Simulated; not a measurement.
Mg, first-principles data

Mg:
```
Mg
1.0
    3.19388     0.00000     0.00000
   -1.59694     2.76598     0.00000
    0.00000     0.00000     5.10514
Mg
2
Cartesian
  0.00000   1.84399   1.27629
  1.59694   0.92199   3.82886
```

Space group P6_3/mmc (No. 194), hcp (Mg type); conventional cell a = b = 3.1939 Å, c = 5.1051 Å, α = β = 90.00°, γ = 120.00°.

Method: r²SCAN in a plane-wave PAW code. Geometry: relaxed at this level of theory. Other levels are named where they apply.

Cell and energy:

Volume per atom: 22.55 Å³
Density: 1.79 g/cm³

Electronic structure:

- Electronic character: metallic (no gap)
- Density of states at the Fermi level: 0.36 states/eV per atom (mean over ±0.08 eV)

Measured values beside these (the calculation is for a static lattice, so differences also hold thermal and zero-point effects unless the basis says static lattice):

| quantity | measured | r²SCAN | basis and source |
|---|---|---|---|
| V (Å³/atom) | 22.65 | 22.55 | static lattice; 0 K; as given in K. Lejaeghere, V. Van Speybroeck, G. Van Oost et al., Critical reviews in solid state and materials sciences (2013), arXiv:1204.2733 |

Symmetry was held in the r²SCAN relaxation. Axis ratios of metals converge slowly with the k-mesh, so a and c are less sure than the volume.

Potentials: the later of the program's two PAW sets.
